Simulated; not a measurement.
# SiNH₂ (quartet): correlated methods under varied settings at a displaced geometry (v2)

What do other methods and options give for SiNH₂ (quartet) at this geometry, and how long do they take?

Program: an electronic-structure code, Gaussian basis. Level of theory: the settings change from run to run. These are calculated values, not measurements.

20 further runs of the same task are left out: 2 for a known fault of the program, 6 that didn't finish, 12 set aside as unsound or not needed. Runs told in other sessions of the task aren't counted.

### 1 The geometry

The geometry is a PBE0/def2-TZVP stationary point (not a proven minimum) with its atoms shifted at random (size 0.100 Å).

4 atoms, charge 0, spin multiplicity 4.

Atoms are counted from 1 here; the program's logs count them from 0.

Bond lengths: Si1–N2 1.722 Å, N2–H3 1.038 Å, N2–H4 0.938 Å. Angles: Si1–N2–H3 120.3°, Si1–N2–H4 122.6°, H3–N2–H4 113.3°.

Geometry (Å):

```xyz
4

Si    0.05449   -0.00030    0.64691
N    -0.11038    0.00808   -1.06750
H    -0.03376   -0.87715   -1.60483
H     0.04935    0.77319   -1.58661
```

### 2 HF (ROHF)/6-31G

Input file in.yaml:

```yaml
crystal:
  periodic: [false, false, false]
  atoms:
    - {symbol: Si, position_ang: [0.054491, -0.000297, 0.646913]}
    - {symbol: N, position_ang: [-0.110383, 0.008077, -1.067496]}
    - {symbol: H, position_ang: [-0.033763, -0.877153, -1.604827]}
    - {symbol: H, position_ang: [0.049346, 0.773189, -1.586613]}
basis:
  gaussian: {orbitals: 6-31G}
magnetization: {spin_polarized: false, initial_magnetization: 3}
hamiltonian: {xc: hf}
output: {forces: true, orbitals: {seedname: orbitals}}
```

Launch:

```bash
$ dft run in.yaml --threads 1 --pin off --events-out ev --progress --plain --max-ram 2393MiB
```

Output:

```text
Functional definition: HF
  name "HF"
  cite "Fock, Z. Phys. 61, 126 (1930) doi:10.1007/BF01340294"
  parent pbe
  exchange = exact_x
  correlation = 0
336 factors; integrals over basis functions are off by at most 2.5e-4 eV
mean field evaluation 1: about -9368.9074 eV, gradient 2.0e1 eV
mean field evaluation 2: about -9368.9094 eV, gradient 2.0e1 eV
mean field evaluation 4: about -9370.4328 eV, gradient 4.1e0 eV
mean field evaluation 8: about -9370.5549 eV, gradient 7.8e-2 eV
mean field evaluation 16: about -9369.3660 eV, gradient 1.7e0 eV
mean field evaluation 32: about -9370.4271 eV, gradient 4.1e0 eV
mean field -9370.55505494 eV, -344.3615466789 hartree, gradient 1.1e-5 eV, S^2 3.750000; 0 other end points of the search recorded, 0 dependent functions left out
the calculation of the forces begins
reference -9370.55505494 eV, -344.3615466789 hartree; 13, 10 occupied and 13, 16 virtual orbitals, 336 factors
Total energy: -9370.55505494 eV, -344.3615466789 hartree
Atom 0 at     0.054491    -0.000297     0.646913 Å, force     0.102896     0.018333     1.784033 eV/Å
Atom 1 at    -0.110383     0.008077    -1.067496 Å, force    -0.297283    -4.610435    -1.004856 eV/Å
Atom 2 at    -0.033763    -0.877153    -1.604827 Å, force    -0.270607     1.709253     1.073985 eV/Å
Atom 3 at     0.049346     0.773189    -1.586613 Å, force     0.464994     2.882849    -1.853162 eV/Å
Dipole moment:     0.135675    -0.028925    -0.024529 e Å
```

Wall time 0.21 s (1 thread of Arm Neoverse V2, shared host).

### 3 BCCD/cc-pVDZ

Edit in.yaml of step 2 so:

```diff
@@ -8,5 +8,5 @@
 basis:
-  gaussian: {orbitals: 6-31G}
-magnetization: {spin_polarized: false, initial_magnetization: 3}
-hamiltonian: {xc: hf}
-output: {forces: true, orbitals: {seedname: orbitals}}
+  gaussian: {orbitals: cc-pVDZ}
+magnetization: {spin_polarized: true, initial_magnetization: 3}
+hamiltonian: {xc: {name: B3LYP}, pseudopotentials: {relativity: scalar}}
+correlation: {method: bccd, electrons: outside_noble_gas}
```

Launched as before.

Output, shortened:

```text
Functional definition: B3LYP
  name "B3LYP"
  cite "Stephens, Devlin, Chabalowski & Frisch, J. Phys. Chem. 98, 11623 (1994) doi:10.1021/j100096a001"
  cite "Becke, Phys. Rev. A 38, 3098 (1988) doi:10.1103/PhysRevA.38.3098"
  cite "Lee, Yang & Parr, Phys. Rev. B 37, 785 (1988) doi:10.1103/PhysRevB.37.785"
  cite "Vosko, Wilk & Nusair, Can. J. Phys. 58, 1200 (1980) doi:10.1139/p80-159"
[...]
406 factors; integrals over basis functions are off by at most 1.3e-3 eV
[...]
mean field -9411.07190305 eV, -345.8505133833 hartree, gradient 7.1e-6 eV, S^2 3.752558; 3 other end points of the search recorded, 0 dependent functions left out
6 core orbitals not correlated: weight in the atoms' cores, before any rotation towards them, 1.000 or more for the frozen orbitals, at most 0.000 for the correlated occupied ones
reference -9387.18820304 eV, -344.9728035970 hartree; 7, 4 occupied and 29, 32 virtual orbitals, 406 factors
second order -6.11849675 eV of doubles, -0.24294122 eV of singles
cycle   1  -6.50659892 eV  change   -1.5e-1 eV  update   6.0e-2
[...]
cycle  13  -6.70798334 eV  change   -1.0e-5 eV  update   1.1e-5
Total energy: -9393.89618638 eV, -345.2193174381 hartree
Relativity: scalar
```

It took 2.4 s on 1 thread of Arm Neoverse V2, shared host.

From the report: ⟨S²⟩ of the determinant 3.753 (pure quartet: 3.75); correlation -6.7080 eV; largest double amplitude 0.04.

### 4 BCCD(T) on ROHF/cc-pVDZ

Input file in.yaml:

```yaml
crystal:
  periodic: [false, false, false]
  atoms:
    - {symbol: Si, position_ang: [0.054491, -0.000297, 0.646913]}
    - {symbol: N, position_ang: [-0.110383, 0.008077, -1.067496]}
    - {symbol: H, position_ang: [-0.033763, -0.877153, -1.604827]}
    - {symbol: H, position_ang: [0.049346, 0.773189, -1.586613]}
basis:
  gaussian: {orbitals: cc-pVDZ, fitting: {mean_field: def2-universal-jkfit}}
magnetization: {spin_polarized: false, initial_magnetization: 3}
correlation: {method: bccd_t, electrons: outside_noble_gas}
```

The command is unchanged.

Output, shortened:

```text
Functional definition: HF
  name "HF"
  cite "Fock, Z. Phys. 61, 126 (1930) doi:10.1007/BF01340294"
  parent pbe
[...]
241 factors; integrals over basis functions are off by at most 2.0e-1 eV
[...]
mean field -9372.14867665 eV, -344.4201111964 hartree, gradient 7.8e-7 eV, S^2 3.750000; 2 other end points of the search recorded, 0 dependent functions left out
[...]
6 core orbitals not correlated: weight in the atoms' cores, before any rotation towards them, 1.000 or more for the frozen orbitals, at most 0.000 for the correlated occupied ones
reference -9372.14867665 eV, -344.4201111964 hartree; 7, 4 occupied and 29, 32 virtual orbitals, 241 factors
second order -5.75668757 eV of doubles, -0.02247445 eV of singles
cycle   1  -6.10749551 eV  change   -3.3e-1 eV  update   6.0e-2
[...]
cycle  13  -6.31124447 eV  change    2.0e-6 eV  update   5.5e-6
perturbative correction -0.16978781 eV, -0.0062395870 hartree
Total energy: -9378.62970893 eV, -344.6582847398 hartree
```

It took 1.1 s on 1 thread of Arm Neoverse V2, shared host.

From the report: correlation -6.4810 eV; largest double amplitude 0.05.

### 5 MP2 on UHF/cc-pVDZ

Edit in.yaml of step 4 so:

```diff
@@ -9,3 +9,4 @@
   gaussian: {orbitals: cc-pVDZ, fitting: {mean_field: def2-universal-jkfit}}
-magnetization: {spin_polarized: false, initial_magnetization: 3}
-correlation: {method: bccd_t, electrons: outside_noble_gas}
+magnetization: {spin_polarized: true, initial_magnetization: 3}
+correlation: {method: mp2, electrons: valence}
+scf: {lower_state_search: light}
```

Same command.

Output:

```text
Functional definition: HF
  name "HF"
  cite "Fock, Z. Phys. 61, 126 (1930) doi:10.1007/BF01340294"
  parent pbe
  exchange = exact_x
  correlation = 0
241 factors; integrals over basis functions are off by at most 2.0e-1 eV
mean field evaluation 1: about -9370.2026 eV, gradient 1.6e1 eV
mean field evaluation 2: about -9371.5658 eV, gradient 7.4e0 eV
mean field evaluation 4: about -9372.0913 eV, gradient 1.3e0 eV
mean field evaluation 8: about -9372.1874 eV, gradient 4.4e-3 eV
mean field evaluation 16: about -9371.0233 eV, gradient 2.7e-1 eV
mean field -9372.18737974 eV, -344.4215335085 hartree, gradient 1.6e-6 eV, S^2 3.754016; 2 other end points of the search recorded, 0 dependent functions left out
6 core orbitals not correlated: weight in the atoms' cores, before any rotation towards them, 1.000 or more for the frozen orbitals, at most 0.000 for the correlated occupied ones
reference -9372.18737974 eV, -344.4215335085 hartree; 7, 4 occupied and 29, 32 virtual orbitals, 241 factors
second order -5.74629550 eV of doubles, -0.00000000 eV of singles
Total energy: -9377.93367523 eV, -344.6327059730 hartree
```

Run time: 0.21 s. Hardware: 1 thread of Arm Neoverse V2, shared host.

From the report: ⟨S²⟩ of the determinant 3.754 (pure quartet: 3.75).

### 6 BCCD/STO-3G

Input file in.yaml:

```yaml
crystal:
  periodic: [false, false, false]
  atoms:
    - {symbol: Si, position_ang: [0.054491, -0.000297, 0.646913]}
    - {symbol: N, position_ang: [-0.110383, 0.008077, -1.067496]}
    - {symbol: H, position_ang: [-0.033763, -0.877153, -1.604827]}
    - {symbol: H, position_ang: [0.049346, 0.773189, -1.586613]}
basis:
  gaussian: {orbitals: STO-3G}
magnetization: {spin_polarized: false, initial_magnetization: 3}
hamiltonian: {xc: {name: r2SCAN}, pseudopotentials: {relativity: none}}
correlation: {method: bccd, electrons: outside_noble_gas}
accuracy: high
scf: {omitted_lower_state_checks: [cluster_reference]}
```

The command is unchanged.

Output, shortened:

```text
Functional definition: r2SCAN
  name "r2SCAN"
  cite "Furness, Kaplan, Ning, Perdew & Sun, J. Phys. Chem. Lett. 11, 8208 (2020) doi:10.1021/acs.jpclett.0c02405"
  cite "Furness, Kaplan, Ning, Perdew & Sun, J. Phys. Chem. Lett. 11, 9248 (2020) doi:10.1021/acs.jpclett.0c03077"
  parent r2scan
[...]
265 factors; integrals over basis functions are off by at most 1.5e-8 eV
[...]
mean field -9280.37537663 eV, -341.0475046267 hartree, gradient 1.8e-8 eV, S^2 3.750000; 3 other end points of the search recorded, 0 dependent functions left out
6 core orbitals not correlated: weight in the atoms' cores, before any rotation towards them, 1.000 or more for the frozen orbitals, at most 0.000 for the correlated occupied ones
reference -9259.85789317 eV, -340.2935010168 hartree; 7, 4 occupied and 3, 6 virtual orbitals, 265 factors
second order -1.52049252 eV of doubles, -0.14790041 eV of singles
cycle   1  -1.92510189 eV  change   -2.6e-1 eV  update   4.7e-2
[...]
cycle  24  -2.07981719 eV  change  -1.7e-10 eV  update  3.4e-10
Total energy: -9261.93771035 eV, -340.3699328887 hartree
Checks for a lower state left out: cluster_reference
```

Wall time 3.7 s (1 thread of Arm Neoverse V2, shared host).

From the report: correlation -2.0798 eV; largest double amplitude 0.04.

### 7 BCCD(T)/6-31G

Edit in.yaml of step 6 so:

```diff
@@ -8,7 +8,6 @@
 basis:
-  gaussian: {orbitals: STO-3G}
+  gaussian: {orbitals: 6-31G}
 magnetization: {spin_polarized: false, initial_magnetization: 3}
 hamiltonian: {xc: {name: r2SCAN}, pseudopotentials: {relativity: none}}
-correlation: {method: bccd, electrons: outside_noble_gas}
-accuracy: high
-scf: {omitted_lower_state_checks: [cluster_reference]}
+correlation: {method: bccd_t, electrons: all}
+output: {forces: true}
```

Same command.

Output, shortened:

```text
Functional definition: r2SCAN
  name "r2SCAN"
  cite "Furness, Kaplan, Ning, Perdew & Sun, J. Phys. Chem. Lett. 11, 8208 (2020) doi:10.1021/acs.jpclett.0c02405"
  cite "Furness, Kaplan, Ning, Perdew & Sun, J. Phys. Chem. Lett. 11, 9248 (2020) doi:10.1021/acs.jpclett.0c03077"
  parent r2scan
[...]
336 factors; integrals over basis functions are off by at most 2.5e-4 eV
[...]
mean field -9392.50400066 eV, -345.1681555564 hartree, gradient 9.2e-6 eV, S^2 3.750000; 4 other end points of the search recorded, 0 dependent functions left out
reference -9370.27808858 eV, -344.3513683528 hartree; 13, 10 occupied and 13, 16 virtual orbitals, 336 factors
second order -3.75676939 eV of doubles, -0.21134441 eV of singles
cycle   1  -4.03328154 eV  change   -6.8e-2 eV  update   4.9e-2
[...]
cycle  15  -4.19008605 eV  change    1.0e-7 eV  update   5.0e-7
perturbative correction -0.07095309 eV, -0.0026074778 hartree
[...]
Total energy: -9374.53912772 eV, -344.5079586527 hartree
Atom 0 at     0.054491    -0.000297     0.646913 Å, force     0.213248     0.010210     2.479512 eV/Å
Atom 1 at    -0.110383     0.008077    -1.067496 Å, force    -0.764367    -4.542697    -0.752003 eV/Å
Atom 2 at    -0.033763    -0.877153    -1.604827 Å, force    -0.141999     0.859404     0.611109 eV/Å
Atom 3 at     0.049346     0.773189    -1.586613 Å, force     0.693118     3.673084    -2.338619 eV/Å
Dipole moment:     0.102825    -0.024996    -0.124162 e Å
```

It took 6 s on 1 thread of Arm Neoverse V2, shared host.

From the report: correlation -4.2610 eV; largest double amplitude 0.04.

### 8 All runs side by side

Where basis and cores are those of an earlier UCCSDT(Q)/cc-pVDZ run (-9378.6632 eV), and the records show the same count of frozen orbitals and kind of state, the miss against it is given; a blank cell means that this couldn't be shown.

| level | correlated | functions | energy (eV) | from UCCSDT(Q) (meV) | time |
| --- | --- | --- | --- | --- | --- |
| HF (ROHF)/6-31G |  | 26 | -9370.5551 |  | 0.21 s |
| BCCD/cc-pVDZ (on B3LYP orbitals, relativity set) | outside noble gas | 42 | -9393.8962 |  | 2.4 s |
| BCCD(T) on ROHF/cc-pVDZ | outside noble gas | 42 | -9378.6297 | 33.5 | 1.1 s |
| MP2 on UHF/cc-pVDZ | valence | 42 | -9377.9337 | 729.5 | 0.21 s |
| BCCD/STO-3G (on r2SCAN orbitals) | outside noble gas | 16 | -9261.9377 |  | 3.7 s |
| BCCD(T)/6-31G (on r2SCAN orbitals) | all | 26 | -9374.5391 |  | 6 s |

### 9 What came out

| quantity | value |
| --- | --- |
| runs | 6 |
| quickest | HF (ROHF)/6-31G, 0.21 s |
| slowest | BCCD(T)/6-31G (on r2SCAN orbitals), 6 s |

In words: Total energies in different bases, with other cores or another treatment of relativity can't be set against each other. BCCD(T)/6-31G (on r2SCAN orbitals) took 29 times as long as HF (ROHF)/6-31G; the jobs differ in more than the method. Among the correlated runs with a miss given, it spans +33 to +729 meV.
